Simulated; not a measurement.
# Si2H6O: one molecule under many settings, part 2 of 2

Gaussian basis; the settings change from run to run. The steps go on from the part before.

### Step 7. MP2/STO-3G

Options: charge +1, multiplicity 2, a grid of angular degree 23.

File in.yaml:

```yaml
crystal:
  periodic: [false, false, false]
  atoms:
    - {symbol: O, position_ang: [-1.609011, 1.039912, -0.762026]}
    - {symbol: Si, position_ang: [0.004768, 0.933111, -0.415901]}
    - {symbol: Si, position_ang: [0.544166, -1.038426, 0.738615]}
    - {symbol: H, position_ang: [-1.996565, 0.341446, -1.290755]}
    - {symbol: H, position_ang: [0.830649, 0.994491, -1.657769]}
    - {symbol: H, position_ang: [0.311408, 2.125165, 0.412986]}
    - {symbol: H, position_ang: [2.012905, -1.104762, 0.974460]}
    - {symbol: H, position_ang: [0.146239, -2.228223, -0.066242]}
    - {symbol: H, position_ang: [-0.155958, -1.109114, 2.049534]}
basis:
  gaussian: {orbitals: STO-3G, final_grid: {core_spheres: 8, valence_spheres: 7, degree: 23}}
total_charge: 1
magnetization: {spin_polarized: true, initial_magnetization: 1}
hamiltonian: {xc: {name: HF}}
correlation: {method: mp2}
```

On the command line:

```sh
$ dft run in.yaml --threads 2 --pin off --events-out ev --progress --plain --max-ram 22528MiB --backend cpu
```

The log of the run:

```text
Functional definition: HF
  name "HF"
  cite "Fock, Z. Phys. 61, 126 (1930) doi:10.1007/BF01340294"
  parent pbe
  exchange = exact_x
  correlation = 0
335 factors; integrals over basis functions are off by at most 4.2e-5 eV
mean field evaluation 1: about -17636.6747 eV, gradient 2.1e1 eV
mean field evaluation 2: about -17636.7113 eV, gradient 2.1e1 eV
mean field evaluation 4: about -17640.5605 eV, gradient 2.3e0 eV
mean field evaluation 8: about -17641.3713 eV, gradient 1.5e0 eV
mean field evaluation 16: about -17641.4861 eV, gradient 2.3e-2 eV
mean field evaluation 32: about -17640.2238 eV, gradient 4.6e0 eV
mean field -17641.48610771 eV, -648.3126566296 hartree, gradient 1.4e-6 eV, S^2 0.760795; 4 other end points of the search recorded, 0 dependent functions left out
11 core orbitals not correlated: weight in the atoms' cores, before any rotation towards them, 1.000 or more for the frozen orbitals, at most 0.000 for the correlated occupied ones
reference -17641.48610771 eV, -648.3126566296 hartree; 10, 9 occupied and 8, 9 virtual orbitals, 335 factors
second order -2.88255956 eV of doubles, -0.00000000 eV of singles
Total energy: -17644.36866727 eV, -648.4185887396 hartree
```

Run time: 0.41 s. Hardware: 2 threads of AMD EPYC 7R13, shared host.

⟨S²⟩ 0.761.

### Step 8. revPBE/aug-cc-pVTZ

Set apart from the defaults: atoms shaken by 0.15 Å, D3(BJ) with three-body dispersion.

File in.yaml:

```yaml
crystal:
  periodic: [false, false, false]
  atoms:
    - {symbol: O, position_ang: [-1.424575, 0.917643, -0.937670]}
    - {symbol: Si, position_ang: [0.283408, 0.958665, -0.717918]}
    - {symbol: Si, position_ang: [0.712661, -1.169570, 0.968972]}
    - {symbol: H, position_ang: [-1.963628, 0.252995, -1.267272]}
    - {symbol: H, position_ang: [0.824801, 1.044501, -1.629542]}
    - {symbol: H, position_ang: [0.308495, 2.243946, 0.427039]}
    - {symbol: H, position_ang: [2.106739, -1.308687, 1.130402]}
    - {symbol: H, position_ang: [0.290909, -2.032114, 0.112896]}
    - {symbol: H, position_ang: [-0.238362, -1.231919, 2.014753]}
basis:
  gaussian: {orbitals: aug-cc-pVTZ}
hamiltonian: {xc: {name: revPBE}, dispersion: d3bjatm}
```

On the command line:

```sh
$ dft run in.yaml --threads 2 --pin off --events-out ev --progress --plain --max-ram 22528MiB --backend cuda --devices 0, --max-vram 18GiB
```

The log of the run:

```text
Functional definition: revPBE
  name "revPBE"
  cite "Zhang & Yang, Phys. Rev. Lett. 80, 890 (1998) doi:10.1103/PhysRevLett.80.890"
  cite "Perdew, Burke & Ernzerhof, Phys. Rev. Lett. 77, 3865 (1996) doi:10.1103/PhysRevLett.77.3865"
  parameter kappa = 1.245
  parameter beta = 0.06672455060314922
  exchange = pbe_x(kappa = kappa, mu = beta*pi^2/3)
  correlation = pbe_c(beta = beta)
1271 factors; their error is unknown
mean field evaluation 1: about -17885.3969 eV, gradient 6.6e1 eV
mean field evaluation 2: about -17810.3871 eV, gradient 1.8e2 eV
mean field evaluation 4: about -17892.7198 eV, gradient 1.1e1 eV
mean field evaluation 8: about -17893.1405 eV, gradient 7.0e-2 eV
mean field evaluation 16: about -17893.1207 eV, gradient 2.6e-5 eV
mean field -17893.12065865 eV, -657.5600558126 hartree, gradient 2.6e-5 eV, S^2 0.000000; 0 other end points of the search recorded, 0 dependent functions left out
reference -17893.12075255 eV, -657.5600592635 hartree; 21, 21 occupied and 263, 263 virtual orbitals, 1271 factors
Total energy: -17893.54233863 eV, -657.5755522662 hartree
```

It took 2.1 s on 1 × H100 (card shared with other runs) with 2 threads of AMD EPYC 7R13, shared host; peak host memory 0.84 GiB.

### Step 9. r2SCAN0/6-31G*

This run has atoms shaken by 0.08 Å, density fitting with cc-pVTZ-jkfit, a grid of angular degree 47, D4 dispersion.

File in.yaml:

```yaml
crystal:
  periodic: [false, false, false]
  atoms:
    - {symbol: O, position_ang: [-1.655343, 1.092922, -0.725094]}
    - {symbol: Si, position_ang: [0.055790, 0.916263, -0.536464]}
    - {symbol: Si, position_ang: [0.717434, -1.101581, 0.823339]}
    - {symbol: H, position_ang: [-2.096567, 0.270435, -1.261484]}
    - {symbol: H, position_ang: [0.832178, 1.046935, -1.628066]}
    - {symbol: H, position_ang: [0.397366, 2.161603, 0.439273]}
    - {symbol: H, position_ang: [2.061727, -1.167128, 0.909745]}
    - {symbol: H, position_ang: [0.261375, -2.282827, -0.125275]}
    - {symbol: H, position_ang: [-0.179798, -1.058511, 2.064115]}
basis:
  gaussian: {orbitals: "6-31G*", fitting: {mean_field: cc-pVTZ-jkfit}, final_grid: {core_spheres: 20, valence_spheres: 16, degree: 47}}
hamiltonian: {xc: {name: r2SCAN0}, dispersion: d4}
output: {forces: true}
```

On the command line:

```sh
$ dft run in.yaml --threads 2 --pin off --events-out ev --progress --plain --max-ram 22528MiB --backend cpu
```

The log of the run, cut to the lines that bear on the results:

```text
Functional definition: r2SCAN0
  name "r2SCAN0"
  cite "Bursch, Neugebauer, Ehlert & Grimme, J. Chem. Phys. 156, 134105 (2022) doi:10.1063/5.0086040"
  cite "Furness, Kaplan, Ning, Perdew & Sun, J. Phys. Chem. Lett. 11, 8208 (2020) doi:10.1021/acs.jpclett.0c02405"
  cite "Furness, Kaplan, Ning, Perdew & Sun, J. Phys. Chem. Lett. 11, 9248 (2020) doi:10.1021/acs.jpclett.0c03077"
  parent r2scan
[...]
501 factors; integrals over basis functions are off by at most 1.3e-1 eV
[...]
mean field -17895.14118611 eV, -657.6343088273 hartree, gradient 9.3e-6 eV, S^2 0.000000; 0 other end points of the search recorded, 0 dependent functions left out
[...]
reference -17895.14119502 eV, -657.6343091548 hartree; 21, 21 occupied and 44, 44 virtual orbitals, 501 factors
Total energy: -17895.18703884 eV, -657.6359938839 hartree
Atom 0 at    -1.655343     1.092922    -0.725094 Å, force     0.006557    -3.444408    -2.171046 eV/Å
Atom 1 at     0.055790     0.916263    -0.536464 Å, force    -2.555258     0.472599     5.497700 eV/Å
Atom 2 at     0.717434    -1.101581     0.823339 Å, force    -5.159136     0.503454    -2.289888 eV/Å
Atom 3 at    -2.096567     0.270435    -1.261484 Å, force     1.725695     3.113182     2.051302 eV/Å
Atom 4 at     0.832178     1.046935    -1.628066 Å, force     1.752587     0.261031    -3.112903 eV/Å
Atom 5 at     0.397366     2.161603     0.439273 Å, force    -0.362585    -1.353542    -1.243403 eV/Å
Atom 6 at     2.061727    -1.167128     0.909745 Å, force     3.333237    -0.165342     0.691921 eV/Å
Atom 7 at     0.261375    -2.282827    -0.125275 Å, force     0.403429     0.814973     1.090474 eV/Å
Atom 8 at    -0.179798    -1.058511     2.064115 Å, force     0.855476    -0.201948    -0.514158 eV/Å
Dipole moment:     0.135286    -0.333760    -0.192170 e Å
```

Run time: 2.1 s. Hardware: 2 threads of AMD EPYC 7R13, shared host.

Largest force 6.081 eV/Å, dipole 1.96 D.

### Step 10. B97/def2-TZVPD

This run has charge +1, multiplicity 2, relativity set to none, high accuracy.

File in.yaml:

```yaml
crystal:
  periodic: [false, false, false]
  atoms:
    - {symbol: O, position_ang: [-1.609011, 1.039912, -0.762026]}
    - {symbol: Si, position_ang: [0.004768, 0.933111, -0.415901]}
    - {symbol: Si, position_ang: [0.544166, -1.038426, 0.738615]}
    - {symbol: H, position_ang: [-1.996565, 0.341446, -1.290755]}
    - {symbol: H, position_ang: [0.830649, 0.994491, -1.657769]}
    - {symbol: H, position_ang: [0.311408, 2.125165, 0.412986]}
    - {symbol: H, position_ang: [2.012905, -1.104762, 0.974460]}
    - {symbol: H, position_ang: [0.146239, -2.228223, -0.066242]}
    - {symbol: H, position_ang: [-0.155958, -1.109114, 2.049534]}
basis:
  gaussian: {orbitals: def2-TZVPD}
total_charge: 1
magnetization: {spin_polarized: true, initial_magnetization: 1}
hamiltonian: {xc: {name: B97}, pseudopotentials: {relativity: none}}
accuracy: high
output: {forces: true}
```

The command is unchanged.

The log of the run, cut to the lines that bear on the results:

```text
Functional definition: B97
  name "B97"
  cite "Becke, J. Chem. Phys. 107, 8554 (1997) doi:10.1063/1.475007"
[...]
      + integral(e_c_pw_opposite_spin*poly(b97_u_opposite, cos0, cos1, cos2))
3088 factors; integrals over basis functions are off by at most 3.7e-9 eV
[...]
mean field -17889.69427290 eV, -657.4341384589 hartree, gradient 9.7e-8 eV, S^2 0.754370; 2 other end points of the search recorded, 0 dependent functions left out
[...]
reference -17889.69427641 eV, -657.4341385876 hartree; 21, 20 occupied and 159, 160 virtual orbitals, 3088 factors
Total energy: -17889.69427641 eV, -657.4341385876 hartree
Atom 0 at    -1.609011     1.039912    -0.762026 Å, force     0.981858    -0.498896     0.820444 eV/Å
Atom 1 at     0.004768     0.933111    -0.415901 Å, force    -0.832209     3.019800    -1.229821 eV/Å
Atom 2 at     0.544166    -1.038426     0.738615 Å, force     0.666667    -2.898611     1.575005 eV/Å
Atom 3 at    -1.996565     0.341446    -1.290755 Å, force    -0.499955    -0.196145    -0.591444 eV/Å
Atom 4 at     0.830649     0.994491    -1.657769 Å, force     0.096679    -0.717015    -0.029995 eV/Å
Atom 5 at     0.311408     2.125165     0.412986 Å, force     0.001517    -0.361852     0.359879 eV/Å
Atom 6 at     2.012905    -1.104762     0.974460 Å, force    -0.016021     0.615175    -0.326284 eV/Å
Atom 7 at     0.146239    -2.228223    -0.066242 Å, force    -0.177417     0.461720    -0.375551 eV/Å
Atom 8 at    -0.155958    -1.109114     2.049534 Å, force    -0.221119     0.575824    -0.202232 eV/Å
Dipole moment:     0.160114    -0.269145    -0.121739 e Å
```

Wall time 54 s (2 threads of AMD EPYC 7R13, shared host); peak memory 1.6 GiB.

Largest force 3.366 eV/Å, ⟨S²⟩ 0.754.

### Step 11. All runs side by side

```
              level  charge  multiplicity  geometry  functions  energy (eV)    time
     wB97/def2-TZVP       0             3   relaxed        141   -17895.778    15 s
  r2SCAN0/def2-TZVP       1             2   relaxed        141   -17889.196   8.5 s
     BLYP/6-31++G**       0             1    shaken        101   -17894.041   1.7 s
LC-wPBE/aug-cc-pVDZ       0             1    scaled        131   -17894.262   1.9 s
    wB97M-V/pcseg-2       0             1   relaxed        182   -17900.095    44 s
         MP2/STO-3G       1             2   relaxed         29   -17644.369  0.41 s
 revPBE/aug-cc-pVTZ       0             1    shaken        284   -17893.542   2.1 s
     r2SCAN0/6-31G*       0             1    shaken         65   -17895.187   2.1 s
     B97/def2-TZVPD       1             2   relaxed        180   -17889.694    54 s
```

### Step 12. Outcome

This closing draws on all 2 parts.

| quantity | value |
| --- | --- |
| runs | 9 |
| quickest | MP2/STO-3G, 0.41 s |
| slowest | B97/def2-TZVPD, 54 s |

**Reading.** The runs differ in state or geometry as well as level, so their energies can't be set against each other. Run time spans a factor of 132, from MP2/STO-3G to B97/def2-TZVPD. The jobs differ in tasks and options as well as level. At the PBE0-D4/def2-TZVP geometry and in the same state, runs without warnings or point charges leave forces up to 0.25 eV/Å (wB97M-V/pcseg-2), against 6.1 eV/Å where the atoms were moved.
